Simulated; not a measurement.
In plane-wave PAW PBE, MoSe₂ in the hexagonal phase (P6_3/mmc; Mo on 2c, Se on 4f) relaxes to a = 3.321 Å, c = 15.151 Å. Mo has 6 nearest neighbours from 2.54 Å (trigonal prismatic); Se has 3 nearest neighbours from 2.54 Å (trigonal pyramidal). Against the elements it lies at -0.68 eV/atom, with no fitted shifts.

The Kohn–Sham gap is 1.42 eV (smallest direct gap 1.43 eV). The valence maximum lies at K and the conduction minimum on the K–Γ line, 46 % of the way from K (6 equivalent valleys). Electrons at the band edge weigh 0.59, 0.89, 0.96 mₑ (principal values). The hole mass is 0.63, 0.63, 7.0 mₑ (principal values).

Measured, for comparison: gap (eV) 1.09 [bulk 2H; room temperature; as given in Carlos M. O. Bastos, Rafael Besse, Juarez L. F. Da Silva et al., Physical Review Materials (2019), arXiv:1903.08112] against 1.42 (no spin–orbit coupling); a (Å) 3.289 [room temperature; 300 K; as given in arXiv:1605.07067] against 3.321; c (Å) 12.927 [room temperature; 300 K; as given in arXiv:1605.07067] against 15.151 (so far off that another phase or state, or a fault of the measured value, is possible). The calculation is for a static lattice.

Symmetry was held in the PBE relaxation. The run is not spin-polarised. The volume lies over 15 % above that of the usual cell of this phase: another minimum, or an error of the functional. A crystal of weakly bound layers computed without a dispersion correction: the cell and the soft elastic constants depend strongly on that. The references are the lowest solids computed at this level, not always the standard phases. Spin–orbit coupling is left out wherever it is not named.

Potentials: the later of the program's two PAW sets.
